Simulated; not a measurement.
# SiHO (quartet): one geometry, many settings at angle O2–Si1–H3 = 180.0°, part 2 of 2

Gaussian basis; the settings change from run to run. The steps go on from the part before.

### 8 CCSD on ROHF/cc-pVDZ

File in.yaml:

```yaml
crystal:
  periodic: [false, false, false]
  atoms:
    - {symbol: Si, position_ang: [0.000000, 0.000000, 0.077398]}
    - {symbol: O, position_ang: [0.000000, 0.000000, -1.650973]}
    - {symbol: H, position_ang: [0.000000, 0.000000, 1.573575]}
basis:
  gaussian: {orbitals: cc-pVDZ}
magnetization: {spin_polarized: false, initial_magnetization: 3}
correlation: {method: ccsd, electrons: valence, diis_vectors: 4}
output: {forces: true}
```

Run with:

```console
dft run in.yaml --threads 1 --pin off --events-out ev --progress --plain --max-ram 2393MiB
```

The log of the run:

```text
Functional definition: HF
  name "HF"
  cite "Fock, Z. Phys. 61, 126 (1930) doi:10.1007/BF01340294"
  parent pbe
  exchange = exact_x
  correlation = 0
356 factors; integrals over basis functions are off by at most 1.4e-3 eV
mean field evaluation 1: about -9909.1568 eV, gradient 1.2e1 eV
mean field evaluation 2: about -9909.1903 eV, gradient 1.2e1 eV
mean field evaluation 4: about -9909.8672 eV, gradient 2.6e0 eV
mean field evaluation 8: about -9909.8962 eV, gradient 1.2e-1 eV
mean field evaluation 16: about -9909.9544 eV, gradient 4.9e-1 eV
mean field evaluation 32: about -9910.2456 eV, gradient 2.6e-3 eV
mean field evaluation 64: about -9910.2443 eV, gradient 2.7e-1 eV
mean field evaluation 96: about -9905.8059 eV, gradient 9.7e0 eV
mean field evaluation 128: about -9903.8558 eV, gradient 2.5e1 eV
mean field evaluation 160: about -9909.8896 eV, gradient 3.3e-1 eV
mean field evaluation 192: about -9910.2437 eV, gradient 2.8e-1 eV
mean field evaluation 224: about -9908.5133 eV, gradient 1.2e1 eV
mean field evaluation 256: about -9910.1451 eV, gradient 9.9e-1 eV
mean field evaluation 288: about -9901.7012 eV, gradient 1.2e-1 eV
mean field evaluation 320: about -9910.2456 eV, gradient 2.9e-3 eV
mean field evaluation 352: about -9909.8964 eV, gradient 1.3e-1 eV
mean field evaluation 384: about -9909.1774 eV, gradient 1.5e0 eV
mean field evaluation 416: about -9904.8863 eV, gradient 1.4e-3 eV
mean field evaluation 448: about -9907.9769 eV, gradient 5.7e-1 eV
mean field evaluation 480: about -9910.2456 eV, gradient 4.0e-2 eV
mean field evaluation 512: about -9909.1973 eV, gradient 2.0e0 eV
mean field evaluation 544: about -9906.7966 eV, gradient 7.3e-3 eV
mean field evaluation 576: about -9902.3797 eV, gradient 9.8e-3 eV
mean field evaluation 608: about -9907.9895 eV, gradient 1.4e-2 eV
mean field evaluation 640: about -9906.7966 eV, gradient 1.7e-2 eV
mean field evaluation 672: about -9909.8957 eV, gradient 3.5e-1 eV
mean field evaluation 704: about -9904.8597 eV, gradient 1.3e0 eV
mean field evaluation 736: about -9910.2456 eV, gradient 3.3e-4 eV
mean field evaluation 768: about -9909.8965 eV, gradient 3.8e-2 eV
mean field evaluation 800: about -9907.9763 eV, gradient 1.2e0 eV
mean field evaluation 832: about -9904.8863 eV, gradient 3.2e-2 eV
mean field evaluation 864: about -9909.8965 eV, gradient 3.8e-2 eV
mean field evaluation 896: about -9907.9895 eV, gradient 1.1e-3 eV
mean field evaluation 928: about -9902.5218 eV, gradient 5.4e0 eV
mean field evaluation 960: about -9907.9894 eV, gradient 6.5e-2 eV
mean field evaluation 992: about -9909.8335 eV, gradient 3.1e0 eV
mean field evaluation 1024: about -9907.9894 eV, gradient 7.2e-2 eV
mean field evaluation 1056: about -9906.7966 eV, gradient 7.3e-4 eV
mean field -9910.24559451 eV, -364.1948081924 hartree, gradient 1.6e-6 eV, S^2 3.750000; 17 other end points of the search recorded, 0 dependent functions left out
mean field evaluation 1088: about -9910.1252 eV, gradient 2.0e0 eV
mean field evaluation 1120: about -9910.3412 eV, gradient 1.1e0 eV
mean field evaluation 1152: about -9910.4800 eV, gradient 7.8e-1 eV
mean field evaluation 1184: about -9909.8380 eV, gradient 6.3e-1 eV
determinant -9910.24559451 eV, -364.1948081924 hartree, with singles and doubles -9916.81897204 eV, -364.4363753610 hartree
determinant -9909.89651361 eV, -364.1819797062 hartree, with singles and doubles -9916.45102279 eV, -364.4228534754 hartree
determinant -9909.21670870 eV, -364.1569973362 hartree, with singles and doubles -9916.14149448 eV, -364.4114785200 hartree
determinant -9907.98952841 eV, -364.1118992927 hartree, with singles and doubles -9914.75618687 eV, -364.3605694043 hartree
determinant -9906.79660300 eV, -364.0680600921 hartree, with singles and doubles -9913.80295743 eV, -364.3255388687 hartree
determinant -9910.24559451 eV, -364.1948081924 hartree, with singles and doubles -9916.82799881 eV, -364.4367070890 hartree
determinant -9909.89651361 eV, -364.1819797062 hartree, with singles and doubles -9916.45413271 eV, -364.4229677630 hartree
6 core orbitals not correlated: weight in the atoms' cores, before any rotation towards them, 1.000 or more for the frozen orbitals, at most 0.000 for the correlated occupied ones
reference -9910.24559451 eV, -364.1948081924 hartree; 7, 4 occupied and 24, 27 virtual orbitals, 356 factors
second order -5.66879440 eV of doubles, -0.16404505 eV of singles
cycle   1  -6.58240419 eV  change    1.2e-7 eV  update   3.4e-6
cycle   2  -6.58240593 eV  change   -1.7e-6 eV  update   2.4e-6
cycle   3  -6.58240670 eV  change   -7.7e-7 eV  update   1.2e-6
cycle   4  -6.58240691 eV  change   -2.0e-7 eV  update   3.9e-7
cycle   5  -6.58240672 eV  change    1.9e-7 eV  update   1.4e-7
the calculation of the forces begins
Total energy: -9916.82800122 eV, -364.4367071775 hartree
Atom 0 at     0.000000     0.000000     0.077398 Å, force    -0.000000     0.000000     0.319897 eV/Å
Atom 1 at     0.000000     0.000000    -1.650973 Å, force     0.000000    -0.000000    -2.002823 eV/Å
Atom 2 at     0.000000     0.000000     1.573575 Å, force     0.000000    -0.000000     1.682926 eV/Å
Dipole moment:     0.000000     0.000000     0.168784 e Å
```

Run time: 4.2 s. Hardware: 1 thread of Arm Neoverse V2, shared host.

From the report: correlation -6.5824 eV; T1 0.030; largest double amplitude 0.07.

### 9 CASSCF(3,7)/cc-pVDZ

in.yaml: that of step 8 with these lines changed.

```diff
@@ -9,3 +9,2 @@
 magnetization: {spin_polarized: false, initial_magnetization: 3}
-correlation: {method: ccsd, electrons: valence, diis_vectors: 4}
-output: {forces: true}
+correlation: {active_space: {window: {electrons: 3, orbitals: 7}, states: [{multiplicity: 4, weights: [1, 0.5, 1, 1]}]}}
```

The command is unchanged.

The log of the run:

```text
Functional definition: HF
  name "HF"
  cite "Fock, Z. Phys. 61, 126 (1930) doi:10.1007/BF01340294"
  parent pbe
  exchange = exact_x
  correlation = 0
630 factors; integrals over basis functions are off by at most 2.2e-7 eV
mean field evaluation 1: about -9909.1624 eV, gradient 1.2e1 eV
mean field evaluation 2: about -9909.1912 eV, gradient 1.2e1 eV
mean field evaluation 4: about -9909.8676 eV, gradient 2.6e0 eV
mean field evaluation 8: about -9909.8963 eV, gradient 1.2e-1 eV
mean field evaluation 16: about -9909.9545 eV, gradient 4.9e-1 eV
mean field evaluation 32: about -9910.2457 eV, gradient 2.5e-3 eV
mean field evaluation 64: about -9906.9503 eV, gradient 1.3e1 eV
mean field evaluation 96: about -9907.8230 eV, gradient 4.5e0 eV
mean field evaluation 128: about -9909.8557 eV, gradient 4.8e-1 eV
mean field evaluation 160: about -9910.1860 eV, gradient 8.0e-1 eV
mean field evaluation 192: about -9910.2319 eV, gradient 7.7e-1 eV
mean field evaluation 224: about -9910.2286 eV, gradient 5.4e-1 eV
mean field evaluation 256: about -9906.7517 eV, gradient 2.9e-1 eV
mean field -9910.24566405 eV, -364.1948107481 hartree, gradient 1.7e-6 eV, S^2 3.750000; 17 other end points of the search recorded, 0 dependent functions left out
reference -9910.24566405 eV, -364.1948107481 hartree; 13, 10 occupied and 24, 27 virtual orbitals, 630 factors
state -9910.20903534 eV, -364.1934646677 hartree
state -9909.84959383 eV, -364.1802554360 hartree
state -9909.17929183 eV, -364.1556222917 hartree
state -9901.37615113 eV, -363.8688621602 hartree
Total energy: -9907.33979292 eV, -364.0880219536 hartree
```

Wall time 7.5 s (1 thread of Arm Neoverse V2, shared host).

From the report: 35 determinants; active occupations (of the averaged states) 1.00, 0.71, 0.57, 0.43, 0.28, 0.00, 0.00.

### 10 BCCD(T) on ROHF/cc-pVDZ

in.yaml: that of step 9 with these lines changed.

```diff
@@ -9,2 +9,2 @@
 magnetization: {spin_polarized: false, initial_magnetization: 3}
-correlation: {active_space: {window: {electrons: 3, orbitals: 7}, states: [{multiplicity: 4, weights: [1, 0.5, 1, 1]}]}}
+correlation: {method: bccd_t, electrons: valence, diis_vectors: 12}
```

Same command.

The log of the run:

```text
Functional definition: HF
  name "HF"
  cite "Fock, Z. Phys. 61, 126 (1930) doi:10.1007/BF01340294"
  parent pbe
  exchange = exact_x
  correlation = 0
356 factors; integrals over basis functions are off by at most 1.4e-3 eV
mean field evaluation 1: about -9909.1568 eV, gradient 1.2e1 eV
mean field evaluation 2: about -9909.1903 eV, gradient 1.2e1 eV
mean field evaluation 4: about -9909.8672 eV, gradient 2.6e0 eV
mean field evaluation 8: about -9909.8962 eV, gradient 1.2e-1 eV
mean field evaluation 16: about -9909.9544 eV, gradient 4.9e-1 eV
mean field evaluation 32: about -9910.2456 eV, gradient 2.6e-3 eV
mean field evaluation 64: about -9910.2443 eV, gradient 2.7e-1 eV
mean field evaluation 96: about -9905.8059 eV, gradient 9.7e0 eV
mean field evaluation 128: about -9903.8558 eV, gradient 2.5e1 eV
mean field evaluation 160: about -9909.8896 eV, gradient 3.3e-1 eV
mean field evaluation 192: about -9910.2437 eV, gradient 2.8e-1 eV
mean field evaluation 224: about -9908.5133 eV, gradient 1.2e1 eV
mean field evaluation 256: about -9910.1451 eV, gradient 9.9e-1 eV
mean field evaluation 288: about -9901.7012 eV, gradient 1.2e-1 eV
mean field evaluation 320: about -9910.2456 eV, gradient 2.9e-3 eV
mean field evaluation 352: about -9909.8964 eV, gradient 1.3e-1 eV
mean field evaluation 384: about -9909.1774 eV, gradient 1.5e0 eV
mean field evaluation 416: about -9904.8863 eV, gradient 1.4e-3 eV
mean field evaluation 448: about -9907.9769 eV, gradient 5.7e-1 eV
mean field evaluation 480: about -9910.2456 eV, gradient 4.0e-2 eV
mean field evaluation 512: about -9909.1973 eV, gradient 2.0e0 eV
mean field evaluation 544: about -9906.7966 eV, gradient 7.3e-3 eV
mean field evaluation 576: about -9902.3797 eV, gradient 9.8e-3 eV
mean field evaluation 608: about -9907.9895 eV, gradient 1.4e-2 eV
mean field evaluation 640: about -9906.7966 eV, gradient 1.7e-2 eV
mean field evaluation 672: about -9909.8957 eV, gradient 3.5e-1 eV
mean field evaluation 704: about -9904.8597 eV, gradient 1.3e0 eV
mean field evaluation 736: about -9910.2456 eV, gradient 3.3e-4 eV
mean field evaluation 768: about -9909.8965 eV, gradient 3.8e-2 eV
mean field evaluation 800: about -9907.9763 eV, gradient 1.2e0 eV
mean field evaluation 832: about -9904.8863 eV, gradient 3.2e-2 eV
mean field evaluation 864: about -9909.8965 eV, gradient 3.8e-2 eV
mean field evaluation 896: about -9907.9895 eV, gradient 1.1e-3 eV
mean field evaluation 928: about -9902.5218 eV, gradient 5.4e0 eV
mean field evaluation 960: about -9907.9894 eV, gradient 6.5e-2 eV
mean field evaluation 992: about -9909.8335 eV, gradient 3.1e0 eV
mean field evaluation 1024: about -9907.9894 eV, gradient 7.2e-2 eV
mean field evaluation 1056: about -9906.7966 eV, gradient 7.3e-4 eV
mean field -9910.24559451 eV, -364.1948081924 hartree, gradient 1.6e-6 eV, S^2 3.750000; 17 other end points of the search recorded, 0 dependent functions left out
mean field evaluation 1088: about -9910.1252 eV, gradient 2.0e0 eV
mean field evaluation 1120: about -9910.3412 eV, gradient 1.1e0 eV
mean field evaluation 1152: about -9910.4800 eV, gradient 7.8e-1 eV
mean field evaluation 1184: about -9909.8380 eV, gradient 6.3e-1 eV
determinant -9910.24559451 eV, -364.1948081924 hartree, with singles and doubles -9916.81897204 eV, -364.4363753610 hartree
determinant -9909.89651361 eV, -364.1819797062 hartree, with singles and doubles -9916.45102279 eV, -364.4228534754 hartree
determinant -9909.21670870 eV, -364.1569973362 hartree, with singles and doubles -9916.14149448 eV, -364.4114785200 hartree
determinant -9907.98952841 eV, -364.1118992927 hartree, with singles and doubles -9914.75618687 eV, -364.3605694043 hartree
determinant -9906.79660300 eV, -364.0680600921 hartree, with singles and doubles -9913.80295743 eV, -364.3255388687 hartree
determinant -9910.24559451 eV, -364.1948081924 hartree, with singles and doubles -9916.82799881 eV, -364.4367070890 hartree
determinant -9909.89651361 eV, -364.1819797062 hartree, with singles and doubles -9916.45413271 eV, -364.4229677630 hartree
mean field evaluation 1216: about -9910.2456 eV, gradient 1.6e-3 eV
6 core orbitals not correlated: weight in the atoms' cores, before any rotation towards them, 1.000 or more for the frozen orbitals, at most 0.000 for the correlated occupied ones
reference -9910.24559451 eV, -364.1948081924 hartree; 7, 4 occupied and 24, 27 virtual orbitals, 356 factors
second order -5.66879440 eV of doubles, -0.16404505 eV of singles
cycle   1  -6.56448798 eV  change    1.8e-2 eV  update   1.5e-2
cycle   2  -6.56343454 eV  change    1.1e-3 eV  update   4.2e-3
cycle   3  -6.56390321 eV  change   -4.7e-4 eV  update   1.9e-3
cycle   4  -6.56231745 eV  change    1.6e-3 eV  update   6.7e-4
cycle   5  -6.56238381 eV  change   -6.6e-5 eV  update   4.5e-4
cycle   6  -6.56241399 eV  change   -3.0e-5 eV  update   2.7e-4
cycle   7  -6.56225902 eV  change    1.5e-4 eV  update   1.8e-4
cycle   8  -6.56212618 eV  change    1.3e-4 eV  update   1.1e-4
cycle   9  -6.56205008 eV  change    7.6e-5 eV  update   6.0e-5
cycle  10  -6.56202705 eV  change    2.3e-5 eV  update   2.7e-5
cycle  11  -6.56202211 eV  change    4.9e-6 eV  update   1.4e-5
perturbative correction -0.19940700 eV, -0.0073280722 hartree
Total energy: -9917.00702362 eV, -364.4432861294 hartree
```

It took 4.1 s on 1 thread of Arm Neoverse V2, shared host.

From the report: correlation -6.7614 eV; largest double amplitude 0.07.

### 11 All runs side by side

```csv
level,correlated,functions,energy (eV),time
CCSD on ROHF/cc-pVDZ,valence,37,-9916.8280,1.6 s
MP2 on ROHF/cc-pVDZ,all,37,-9916.3078,1.5 s
BCCD(T) on UHF/6-31++G**,outside noble gas,48,-9916.4980,7.5 s
"CASSCF(7,5)/cc-pVDZ (excited root 1 of an average)",,37,-9909.8966,3.1 s
"MRCISD+Q(3,5)/cc-pVDZ",outside noble gas,37,-9916.9567,3.5 s
CCSD on UHF/cc-pVDZ,valence,37,-9916.8331,2.6 s
CCSD on ROHF/cc-pVDZ,valence,37,-9916.8280,4.2 s
"CASSCF(3,7)/cc-pVDZ (mean of several states)",,37,-9907.3398,7.5 s
BCCD(T) on ROHF/cc-pVDZ,valence,37,-9917.0070,4.1 s
```

### 12 Outcome

This closing draws on all 2 parts.

```
quantity                            value
    runs                                9
quickest       MP2 on ROHF/cc-pVDZ, 1.5 s
 slowest  BCCD(T) on UHF/6-31++G**, 7.5 s
```

What this shows: Total energies in different bases, with other cores or another treatment of relativity can't be set against each other. BCCD(T) on UHF/6-31++G** took 5 times as long as MP2 on ROHF/cc-pVDZ; the jobs differ in more than the method.
